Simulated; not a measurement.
# C₃H₇NO: a spread of methods and bases

Aim: run C₃H₇NO under a spread of inputs, and see what each costs and gives.

Program: an electronic-structure code, Gaussian basis. Level of theory: the settings change from run to run. These are calculated values, not measurements.

### Step 1. The geometry

The geometry comes from an earlier relaxation with PBE0-D4 in a triple-zeta def2 set; it is a stationary point, not always the lowest conformer.

SMILES `C=C(N)OC`, 12 atoms, charge 0, spin multiplicity 1.

Atoms are counted from 1 here; the program's logs count them from 0.

Bond lengths: C1–C2 1.340 Å, C1–H6 1.081 Å, C1–H7 1.078 Å, C2–N3 1.382 Å, C2–O4 1.349 Å, N3–H8 1.006 Å, N3–H9 1.008 Å, O4–C5 1.407 Å, C5–H10 1.089 Å, C5–H11 1.095 Å, C5–H12 1.094 Å. Angles: C2–C1–H6 119.7°, C2–C1–H7 122.3°, H6–C1–H7 118.0°, C1–C2–N3 125.3°, C1–C2–O4 125.8°, N3–C2–O4 108.9°, C2–N3–H8 114.1°, C2–N3–H9 113.3°, H8–N3–H9 112.8°, C2–O4–C5 117.1°, O4–C5–H10 106.3°, O4–C5–H11 111.1°, O4–C5–H12 111.1°, H10–C5–H11 109.6°, H10–C5–H12 109.5°, H11–C5–H12 109.2°.

### Step 2. SPW92/aug-pcseg-2

Options: density fitting with def2-universal-jkfit, finite nuclei.

in.yaml reads:

```yaml
crystal:
  periodic: [false, false, false]
  atoms:
    - {symbol: C, position_ang: [-0.624493, 0.221855, -1.191786]}
    - {symbol: C, position_ang: [-0.322480, -0.520705, -0.118624]}
    - {symbol: N, position_ang: [-0.769165, -1.808052, 0.112941]}
    - {symbol: O, position_ang: [0.422148, -0.121831, 0.932918]}
    - {symbol: C, position_ang: [0.928360, 1.190118, 0.899594]}
    - {symbol: H, position_ang: [-1.221069, -0.203559, -1.985956]}
    - {symbol: H, position_ang: [-0.319631, 1.251203, -1.284322]}
    - {symbol: H, position_ang: [-1.087377, -2.287645, -0.712407]}
    - {symbol: H, position_ang: [-0.129023, -2.359308, 0.663564]}
    - {symbol: H, position_ang: [1.507413, 1.317207, 1.812662]}
    - {symbol: H, position_ang: [1.575306, 1.341387, 0.029611]}
    - {symbol: H, position_ang: [0.116912, 1.924131, 0.875805]}
basis:
  gaussian: {orbitals: aug-pcseg-2, fitting: {mean_field: def2-universal-jkfit}, nuclear_model: gaussian}
hamiltonian: {xc: {name: SPW92}}
```

Run with:

```console
$ dft run in.yaml --threads 4 --pin off --events-out ev --progress --plain --max-ram 10444MiB
```

The log of the run:

```text
Functional definition: SPW92
  name "SPW92"
  cite "Dirac, Proc. Camb. Phil. Soc. 26, 376 (1930) doi:10.1017/S0305004100016108"
  cite "Slater, Phys. Rev. 81, 385 (1951) doi:10.1103/PhysRev.81.385"
  cite "Perdew & Wang, Phys. Rev. B 45, 13244 (1992) doi:10.1103/PhysRevB.45.13244"
  exchange = slater_x
  correlation = pw_c
505 factors; integrals over basis functions are off by at most 1.0e0 eV
mean field evaluation 1: about -6688.9540 eV, gradient 9.3e1 eV
mean field evaluation 2: about -6631.5373 eV, gradient 1.5e2 eV
mean field evaluation 4: about -6706.4726 eV, gradient 2.0e1 eV
mean field evaluation 8: about -6707.3688 eV, gradient 4.9e-1 eV
mean field evaluation 16: about -6707.3726 eV, gradient 7.7e-4 eV
mean field -6707.37255974 eV, -246.4913951501 hartree, gradient 3.8e-5 eV, S^2 0.000000; 0 other end points of the search recorded, 0 dependent functions left out
reference -6707.37262696 eV, -246.4913976202 hartree; 20, 20 occupied and 371, 371 virtual orbitals, 505 factors
Total energy: -6707.37262696 eV, -246.4913976202 hartree
```

Run time: 3.8 s. Hardware: 4 threads of Arm Neoverse N1, shared host; peak memory 0.63 GiB.

### Step 3. BCCD(T)/6-31++G**

Options: a grid of angular degree 23.

Changes to in.yaml since step 2:

```diff
@@ -16,3 +16,4 @@
 basis:
-  gaussian: {orbitals: aug-pcseg-2, fitting: {mean_field: def2-universal-jkfit}, nuclear_model: gaussian}
-hamiltonian: {xc: {name: SPW92}}
+  gaussian: {orbitals: "6-31++G**", final_grid: {core_spheres: 8, valence_spheres: 7, degree: 23}}
+hamiltonian: {xc: {name: HF}}
+correlation: {method: bccd_t}
```

Launched as before.

The log of the run, shortened:

```text
Functional definition: HF
  name "HF"
  cite "Fock, Z. Phys. 61, 126 (1930) doi:10.1007/BF01340294"
  parent pbe
[...]
1247 factors; integrals over basis functions are off by at most 1.0e-3 eV
[...]
mean field -6720.57920138 eV, -246.9767302787 hartree, gradient 6.6e-6 eV, S^2 0.000000; 0 other end points of the search recorded, 0 dependent functions left out
5 core orbitals not correlated: weight in the atoms' cores, before any rotation towards them, 1.000 or more for the frozen orbitals, at most 0.000 for the correlated occupied ones
reference -6720.57920138 eV, -246.9767302787 hartree; 15, 15 occupied and 117, 117 virtual orbitals, 1247 factors
second order -21.10681023 eV of doubles, -0.00000000 eV of singles
cycle   1  -21.58213185 eV  change   -4.8e-1 eV  update   1.0e-1
[...]
cycle  10  -22.21051409 eV  change   -1.8e-5 eV  update   1.4e-5
perturbative correction -0.76672255 eV, -0.0281765341 hartree
Total energy: -6743.55643803 eV, -247.8211281508 hartree
```

Run time: 28 s. Hardware: 4 threads of Arm Neoverse N1, shared host; peak memory 1.4 GiB.

### Step 4. wB97/6-31++G**

Set apart from the defaults: unrestricted orbitals, high accuracy.

Changes to in.yaml since step 3:

```diff
@@ -16,4 +16,5 @@
 basis:
-  gaussian: {orbitals: "6-31++G**", final_grid: {core_spheres: 8, valence_spheres: 7, degree: 23}}
-hamiltonian: {xc: {name: HF}}
-correlation: {method: bccd_t}
+  gaussian: {orbitals: "6-31++G**"}
+magnetization: {spin_polarized: true, initial_magnetization: 0}
+hamiltonian: {xc: {name: wB97}}
+accuracy: high
```

Same command.

The log of the run, shortened:

```text
Functional definition: wB97
  name "wB97"
  cite "Chai & Head-Gordon, J. Chem. Phys. 128, 084106 (2008) doi:10.1063/1.2834918"
  cite "Becke, J. Chem. Phys. 107, 8554 (1997) doi:10.1063/1.475007"
[...]
  # The coefficients of nought are those of the uniform gas.
[...]
      + integral(e_c_pw_opposite_spin*poly(b97_u_opposite, 1, cos1, cos2, cos3, cos4))
3050 factors; integrals over basis functions are off by at most 3.4e-9 eV
754 factors; integrals over basis functions are off by at most 2.1e-9 eV
[...]
mean field -6760.64854040 eV, -248.4492513277 hartree, gradient 4.8e-8 eV, S^2 0.000000; 0 other end points of the search recorded, 0 dependent functions left out
reference -6760.64853829 eV, -248.4492512501 hartree; 20, 20 occupied and 117, 117 virtual orbitals, 3050 factors
Total energy: -6760.64853829 eV, -248.4492512501 hartree
```

Wall time 36 s (4 threads of Arm Neoverse N1, shared host); peak memory 1.2 GiB.

⟨S²⟩ 0.000.

### Step 5. HF/aug-cc-pVDZ

Changes to in.yaml since step 4:

```diff
@@ -16,5 +16,3 @@
 basis:
-  gaussian: {orbitals: "6-31++G**"}
-magnetization: {spin_polarized: true, initial_magnetization: 0}
-hamiltonian: {xc: {name: wB97}}
-accuracy: high
+  gaussian: {orbitals: aug-cc-pVDZ}
+hamiltonian: {xc: {name: HF}}
```

Same command.

The log of the run:

```text
Functional definition: HF
  name "HF"
  cite "Fock, Z. Phys. 61, 126 (1930) doi:10.1007/BF01340294"
  parent pbe
  exchange = exact_x
  correlation = 0
1819 factors; their error is unknown
mean field evaluation 1: about -6716.7404 eV, gradient 4.1e1 eV
mean field evaluation 2: about -6720.3220 eV, gradient 1.6e1 eV
mean field evaluation 4: about -6720.9029 eV, gradient 9.7e-1 eV
mean field evaluation 8: about -6721.0622 eV, gradient 1.1e-1 eV
mean field -6721.06227478 eV, -246.9944828985 hartree, gradient 4.9e-5 eV, S^2 0.000000; 0 other end points of the search recorded, 0 dependent functions left out
reference -6721.06227478 eV, -246.9944828985 hartree; 20, 20 occupied and 158, 158 virtual orbitals, 1819 factors
Total energy: -6721.06227478 eV, -246.9944828985 hartree
```

Wall time 1.1 s (4 threads of Arm Neoverse N1, shared host); peak memory 0.31 GiB.

### Step 6. RPA/def2-mTZVP

Options: charge +1, multiplicity 2, restricted open-shell orbitals, density fitting with def2-universal-jkfit.

Changes to in.yaml since step 5:

```diff
@@ -16,3 +16,6 @@
 basis:
-  gaussian: {orbitals: aug-cc-pVDZ}
-hamiltonian: {xc: {name: HF}}
+  gaussian: {orbitals: def2-mTZVP, fitting: {mean_field: def2-universal-jkfit}}
+total_charge: 1
+magnetization: {spin_polarized: false, initial_magnetization: 1}
+hamiltonian: {xc: {name: r2SCAN}}
+correlation: {method: rpa}
```

The command is unchanged.

The log of the run, shortened:

```text
Functional definition: r2SCAN
  name "r2SCAN"
  cite "Furness, Kaplan, Ning, Perdew & Sun, J. Phys. Chem. Lett. 11, 8208 (2020) doi:10.1021/acs.jpclett.0c02405"
  cite "Furness, Kaplan, Ning, Perdew & Sun, J. Phys. Chem. Lett. 11, 9248 (2020) doi:10.1021/acs.jpclett.0c03077"
  parent r2scan
[...]
505 factors; integrals over basis functions are off by at most 8.7e-1 eV
[...]
mean field -6751.71527540 eV, -248.1209598940 hartree, gradient 1.9e-6 eV, S^2 0.750000; 0 other end points of the search recorded, 0 dependent functions left out
[...]
5 core orbitals not correlated: weight in the atoms' cores, before any rotation towards them, 1.000 or more for the frozen orbitals, at most 0.000 for the correlated occupied ones
reference -6713.87218912 eV, -246.7302521243 hartree; 15, 14 occupied and 101, 102 virtual orbitals, 505 factors
Total energy: -6744.82027305 eV, -247.8675732311 hartree
```

Wall time 7 s (4 threads of Arm Neoverse N1, shared host); peak memory 0.26 GiB.

### Step 7. MP2/def2-TZVPD

Set apart from the defaults: finite nuclei, correlated electrons set to outside_noble_gas, high accuracy.

Changes to in.yaml since step 6:

```diff
@@ -16,6 +16,6 @@
 basis:
-  gaussian: {orbitals: def2-mTZVP, fitting: {mean_field: def2-universal-jkfit}}
-total_charge: 1
-magnetization: {spin_polarized: false, initial_magnetization: 1}
-hamiltonian: {xc: {name: r2SCAN}}
-correlation: {method: rpa}
+  gaussian: {orbitals: def2-TZVPD, nuclear_model: gaussian}
+hamiltonian: {xc: {name: HF}}
+correlation: {method: mp2, electrons: outside_noble_gas}
+accuracy: high
+output: {forces: true}
```

Launched as before.

The log of the run, shortened:

```text
Functional definition: HF
  name "HF"
  cite "Fock, Z. Phys. 61, 126 (1930) doi:10.1007/BF01340294"
  parent pbe
[...]
4224 factors; integrals over basis functions are off by at most 3.9e-9 eV
[...]
mean field -6722.85736644 eV, -247.0604513002 hartree, gradient 2.2e-8 eV, S^2 0.000000; 0 other end points of the search recorded, 0 dependent functions left out
5 core orbitals not correlated: weight in the atoms' cores, before any rotation towards them, 1.000 or more for the frozen orbitals, at most 0.000 for the correlated occupied ones
reference -6722.85736644 eV, -247.0604513002 hartree; 15, 15 occupied and 231, 231 virtual orbitals, 4224 factors
second order -25.40608741 eV of doubles, -0.00000000 eV of singles
[...]
Total energy: -6748.26345385 eV, -247.9941077916 hartree
Atom 0 at    -0.624493     0.221855    -1.191786 Å, force    -0.074085     0.223390    -0.273970 eV/Å
[...]
Atom 2 at    -0.769165    -1.808052     0.112941 Å, force    -0.157873    -0.116208     0.110730 eV/Å
Atom 3 at     0.422148    -0.121831     0.932918 Å, force     0.065773    -0.318713     0.357304 eV/Å
Atom 4 at     0.928360     1.190118     0.899594 Å, force     0.123916     0.412962    -0.074720 eV/Å
Atom 5 at    -1.221069    -0.203559    -1.985956 Å, force    -0.002562    -0.029829     0.019468 eV/Å
Atom 6 at    -0.319631     1.251203    -1.284322 Å, force     0.006442    -0.011626     0.014724 eV/Å
Atom 7 at    -1.087377    -2.287645    -0.712407 Å, force    -0.032232    -0.083938    -0.119785 eV/Å
Atom 8 at    -0.129023    -2.359308     0.663564 Å, force     0.084471    -0.068021     0.056605 eV/Å
Atom 9 at     1.507413     1.317207     1.812662 Å, force    -0.028099    -0.023879    -0.032950 eV/Å
Atom 10 at     1.575306     1.341387     0.029611 Å, force    -0.017953    -0.013339     0.026334 eV/Å
Atom 11 at     0.116912     1.924131     0.875805 Å, force     0.018943    -0.028514     0.004549 eV/Å
Dipole moment:     0.206762    -0.042311    -0.051201 e Å
```

It took 55 s on 4 threads of Arm Neoverse N1, shared host; peak memory 1.8 GiB.

Largest force 0.483 eV/Å, dipole 1.04 D.

### Step 8. LC-wPBE/aug-cc-pVDZ

Set apart from the defaults: charge +1, multiplicity 2, restricted open-shell orbitals.

Changes to in.yaml since step 7:

```diff
@@ -16,6 +16,6 @@
 basis:
-  gaussian: {orbitals: def2-TZVPD, nuclear_model: gaussian}
-hamiltonian: {xc: {name: HF}}
-correlation: {method: mp2, electrons: outside_noble_gas}
-accuracy: high
+  gaussian: {orbitals: aug-cc-pVDZ}
+total_charge: 1
+magnetization: {spin_polarized: false, initial_magnetization: 1}
+hamiltonian: {xc: {name: LC-wPBE}}
 output: {forces: true}
```

Launched as before.

The log of the run, shortened:

```text
Functional definition: LC-wPBE
  name "LC-wPBE"
  cite "Vydrov & Scuseria, J. Chem. Phys. 125, 234109 (2006) doi:10.1063/1.2409292"
  cite "Heyd & Scuseria, J. Chem. Phys. 120, 7274 (2004) doi:10.1063/1.1668634"
  cite "Ernzerhof & Perdew, J. Chem. Phys. 109, 3313 (1998) doi:10.1063/1.476928"
  cite "Perdew, Burke & Ernzerhof, Phys. Rev. Lett. 77, 3865 (1996) doi:10.1103/PhysRevLett.77.3865"
  parent pbe
[...]
1549 factors; their error is unknown
897 factors; integrals over basis functions are off by at most 9.2e-6 eV
[...]
mean field -6749.93322525 eV, -248.0554707590 hartree, gradient 3.5e-5 eV, S^2 0.750000; 0 other end points of the search recorded, 0 dependent functions left out
[...]
reference -6749.93322527 eV, -248.0554707595 hartree; 20, 19 occupied and 158, 159 virtual orbitals, 1549 factors
Total energy: -6749.93322527 eV, -248.0554707595 hartree
[...]
Atom 2 at    -0.769165    -1.808052     0.112941 Å, force     1.210070     2.358964    -1.693440 eV/Å
Atom 3 at     0.422148    -0.121831     0.932918 Å, force    -1.467508    -0.953861    -2.107585 eV/Å
Atom 4 at     0.928360     1.190118     0.899594 Å, force     0.518773     1.221236     0.044905 eV/Å
Atom 5 at    -1.221069    -0.203559    -1.985956 Å, force    -0.176058    -0.090228    -0.237122 eV/Å
Atom 6 at    -0.319631     1.251203    -1.284322 Å, force     0.147972     0.289241    -0.062879 eV/Å
Atom 7 at    -1.087377    -2.287645    -0.712407 Å, force    -0.518467    -0.303286    -0.209528 eV/Å
Atom 8 at    -0.129023    -2.359308     0.663564 Å, force    -0.085790    -0.191091     0.707033 eV/Å
Atom 9 at     1.507413     1.317207     1.812662 Å, force     0.040297    -0.003014     0.067550 eV/Å
Atom 10 at     1.575306     1.341387     0.029611 Å, force     0.160459    -0.073702     0.014491 eV/Å
Atom 11 at     0.116912     1.924131     0.875805 Å, force    -0.097656     0.014536     0.149019 eV/Å
Dipole moment:    -0.115789    -0.127446    -0.557301 e Å
```

Wall time 8 s (4 threads of Arm Neoverse N1, shared host); peak memory 0.45 GiB.

Largest force 7.486 eV/Å.

### Step 9. SVWN5/def2-mTZVP

Set apart from the defaults: unrestricted orbitals, coordinates scaled by 1.25.

in.yaml reads:

```yaml
crystal:
  periodic: [false, false, false]
  atoms:
    - {symbol: C, position_ang: [-0.780616, 0.277318, -1.489733]}
    - {symbol: C, position_ang: [-0.403100, -0.650881, -0.148280]}
    - {symbol: N, position_ang: [-0.961456, -2.260065, 0.141176]}
    - {symbol: O, position_ang: [0.527685, -0.152289, 1.166147]}
    - {symbol: C, position_ang: [1.160450, 1.487647, 1.124492]}
    - {symbol: H, position_ang: [-1.526337, -0.254449, -2.482445]}
    - {symbol: H, position_ang: [-0.399539, 1.564004, -1.605403]}
    - {symbol: H, position_ang: [-1.359222, -2.859556, -0.890508]}
    - {symbol: H, position_ang: [-0.161279, -2.949136, 0.829455]}
    - {symbol: H, position_ang: [1.884266, 1.646509, 2.265827]}
    - {symbol: H, position_ang: [1.969133, 1.676734, 0.037014]}
    - {symbol: H, position_ang: [0.146140, 2.405163, 1.094757]}
basis:
  gaussian: {orbitals: def2-mTZVP}
magnetization: {spin_polarized: true, initial_magnetization: 0}
hamiltonian: {xc: {name: SVWN5}}
output: {forces: true}
```

Launched as before.

The log of the run, shortened:

```text
Functional definition: SVWN5
  name "SVWN5"
  cite "Dirac, Proc. Camb. Phil. Soc. 26, 376 (1930) doi:10.1017/S0305004100016108"
  cite "Slater, Phys. Rev. 81, 385 (1951) doi:10.1103/PhysRev.81.385"
  cite "Vosko, Wilk & Nusair, Can. J. Phys. 58, 1200 (1980) doi:10.1139/p80-159"
[...]
1150 factors; their error is unknown
[...]
mean field -6695.62111536 eV, -246.0595375343 hartree, gradient 4.0e-5 eV, S^2 0.000000; 0 other end points of the search recorded, 0 dependent functions left out
[...]
reference -6695.62115743 eV, -246.0595390806 hartree; 20, 20 occupied and 101, 101 virtual orbitals, 1150 factors
Total energy: -6695.62115743 eV, -246.0595390806 hartree
Atom 0 at    -0.780616     0.277318    -1.489733 Å, force     0.668418    -1.918127     2.650471 eV/Å
Atom 1 at    -0.403100    -0.650881    -0.148280 Å, force    -0.150914     1.216299    -2.010439 eV/Å
Atom 2 at    -0.961456    -2.260065     0.141176 Å, force     2.061811     0.582886    -1.035577 eV/Å
Atom 3 at     0.527685    -0.152289     1.166147 Å, force    -1.231549     1.969160    -3.644619 eV/Å
Atom 4 at     1.160450     1.487647     1.124492 Å, force    -0.135069     0.311917    -0.426743 eV/Å
Atom 5 at    -1.526337    -0.254449    -2.482445 Å, force     2.415073     1.564081     3.365086 eV/Å
Atom 6 at    -0.399539     1.564004    -1.605403 Å, force    -1.192287    -4.223883     0.667773 eV/Å
Atom 7 at    -1.359222    -2.859556    -0.890508 Å, force     2.125412     2.487555     3.608810 eV/Å
Atom 8 at    -0.161279    -2.949136     0.829455 Å, force    -2.565785     2.807799    -3.023633 eV/Å
Atom 9 at     1.884266     1.646509     2.265827 Å, force    -2.404389    -0.897906    -3.534273 eV/Å
Atom 10 at     1.969133     1.676734     0.037014 Å, force    -2.579153    -0.838003     3.303798 eV/Å
Atom 11 at     0.146140     2.405163     1.094757 Å, force     2.988432    -3.061778     0.079347 eV/Å
Dipole moment:     0.231743     0.061935    -0.168660 e Å
```

Run time: 1.7 s. Hardware: 4 threads of Arm Neoverse N1, shared host.

Largest force 4.871 eV/Å, dipole 1.41 D, ⟨S²⟩ 0.000.

### Step 10. CAM-B3LYP/def2-TZVP

This run has multiplicity 3, atoms shaken by 0.08 Å, a point charge of 1.00 e beside it, D4 dispersion, high accuracy.

in.yaml reads:

```yaml
crystal:
  periodic: [false, false, false]
  atoms:
    - {symbol: C, position_ang: [-0.619272, 0.302059, -1.244566]}
    - {symbol: C, position_ang: [-0.352989, -0.411189, 0.001657]}
    - {symbol: N, position_ang: [-0.764102, -1.907606, 0.087356]}
    - {symbol: O, position_ang: [0.426964, -0.106437, 0.968714]}
    - {symbol: C, position_ang: [1.017079, 1.280966, 0.837274]}
    - {symbol: H, position_ang: [-1.243528, -0.104660, -2.021836]}
    - {symbol: H, position_ang: [-0.373754, 1.164939, -1.269136]}
    - {symbol: H, position_ang: [-0.993740, -2.232348, -0.602819]}
    - {symbol: H, position_ang: [-0.239729, -2.315139, 0.510788]}
    - {symbol: H, position_ang: [1.597526, 1.419128, 1.759976]}
    - {symbol: H, position_ang: [1.658489, 1.276698, 0.105692]}
    - {symbol: H, position_ang: [0.095416, 1.837728, 0.881712]}
basis:
  gaussian: {orbitals: def2-TZVP, point_charges: [{charge: 1.00, position_ang: [6.629, 0.226, 0.918]}]}
magnetization: {spin_polarized: true, initial_magnetization: 2}
hamiltonian: {xc: {name: CAM-B3LYP}, dispersion: d4}
accuracy: high
```

The command is unchanged.

The log of the run, shortened:

```text
Functional definition: CAM-B3LYP
  name "CAM-B3LYP"
  cite "Yanai, Tew & Handy, Chem. Phys. Lett. 393, 51 (2004) doi:10.1016/j.cplett.2004.06.011"
  cite "Iikura, Tsuneda, Yanai & Hirao, J. Chem. Phys. 115, 3540 (2001) doi:10.1063/1.1383587"
  cite "Becke, Phys. Rev. A 38, 3098 (1988) doi:10.1103/PhysRevA.38.3098"
  cite "Lee, Yang & Parr, Phys. Rev. B 37, 785 (1988) doi:10.1103/PhysRevB.37.785"
  cite "Vosko, Wilk & Nusair, Can. J. Phys. 58, 1200 (1980) doi:10.1139/p80-159"
[...]
  # Exact exchange under (alpha + beta erf(omega r))/r, Becke's under what is left of 1/r.
[...]
3695 factors; integrals over basis functions are off by at most 1.9e-8 eV
505 factors; integrals over basis functions are off by at most 2.1e-9 eV
[...]
mean field -6751.55308070 eV, -248.1149993487 hartree, gradient 9.7e-8 eV, S^2 2.006662; 0 other end points of the search recorded, 0 dependent functions left out
reference -6751.55310176 eV, -248.1150001226 hartree; 21, 19 occupied and 176, 178 virtual orbitals, 3695 factors
Total energy: -6751.72382163 eV, -248.1212739622 hartree
```

Wall time 23 s (4 threads of Arm Neoverse N1, shared host); peak memory 1.5 GiB.

⟨S²⟩ 2.007.

### Step 11. The runs in one table

```tsv
level	charge	multiplicity	geometry	functions	energy (eV)	time
SPW92/aug-pcseg-2	0	1	relaxed	391	-6707.373	3.8 s
BCCD(T)/6-31++G**	0	1	relaxed	137	-6743.556	28 s
wB97/6-31++G**	0	1	relaxed	137	-6760.649	36 s
HF/aug-cc-pVDZ	0	1	relaxed	178	-6721.062	1.1 s
RPA/def2-mTZVP	1	2	relaxed	121	-6744.820	7 s
MP2/def2-TZVPD	0	1	relaxed	251	-6748.263	55 s
LC-wPBE/aug-cc-pVDZ	1	2	relaxed	178	-6749.933	8 s
SVWN5/def2-mTZVP	0	1	scaled	121	-6695.621	1.7 s
CAM-B3LYP/def2-TZVP	0	3	shaken, point charge	197	-6751.724	23 s
```

### Step 12. What came out

| quantity | value |
| --- | --- |
| runs | 9 |
| quickest | HF/aug-cc-pVDZ, 1.1 s |
| slowest | MP2/def2-TZVPD, 55 s |
| spread of total energies, same state and geometry | 53.3 eV |

What this shows: Run time spans a factor of 52, from HF/aug-cc-pVDZ to MP2/def2-TZVPD. The jobs differ in tasks and options as well as level. The totals spread over 53 eV; they can't be compared across methods or bases. At the PBE0-D4/def2-TZVP geometry and in the same state, runs without warnings or point charges leave forces up to 0.48 eV/Å (MP2/def2-TZVPD), against 4.9 eV/Å where the atoms were moved.
